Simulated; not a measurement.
## Surface energy of some transition metals

Method: LDA (PAW). Each calculated value is an average over facets, from relaxed but unreconstructed (1×1) slabs. The references are experimental estimates, mostly from surface tensions of the liquid metals extrapolated to 0 K, and belong to no single facet.

Values in J/m².

```json
[
 {"solid": "fcc Cu (average)", "reference": "1.83", "LDA": "1.99", "error (%)": "+8.7"},
 {"solid": "fcc Pt (average)", "reference": "2.49", "LDA": "2.32", "error (%)": "-6.8"},
 {"solid": "fcc Ir (average)", "reference": "3", "LDA": "3.30", "error (%)": "+10.0"},
 {"solid": "bcc Mo (average)", "reference": "2.9", "LDA": "3.45", "error (%)": "+19.0"},
 {"solid": "bcc V (average)", "reference": "2.6", "LDA": "2.92", "error (%)": "+12.3"},
 {"solid": "fcc Au (average)", "reference": "1.5", "LDA": "1.31", "error (%)": "-12.7"}
]
```

Over these 6 values the mean error is +5.1 %, the mean absolute error 11.6 % (median 11.2 %), and the worst case bcc Mo (average) at +19.0 %; the value is above the reference in 4 of 6 cases.

The extrapolation from the liquid makes the references themselves uncertain, so the differences aren't purely LDA's error.

Spin–orbit coupling is left out, also for the solids with elements from indium on (fcc Pt, fcc Ir, fcc Au); its size isn't shown.

Differences are worked out from the printed values.

Each level is taken at its own relaxed cell. The program's density-functional and Hartree–Fock values are scalar-relativistic unless marked +SOC, with PAW data made under PBE.

Not in this set, of the transition metals with a reference value in our tables and a result at some level: 4 for a reference of another kind, counted apart; 2 for no value at LDA (not run, a failed fit, an unstable or unbound cell, or a value held back for tests); 1 for a run that failed a test (LDA); 1 for sources at odds. These can be a level's worst cases. Values held back for tests aren't counted. Layered and molecular crystals are counted apart. The metals Ce to Yb are counted apart.

References as tabulated in Patra et al. (2017), arXiv:1702.08515; Mehl and Papaconstantopoulos (1996), arXiv:mtrl-th/9602003.

The program is an electronic-structure code.
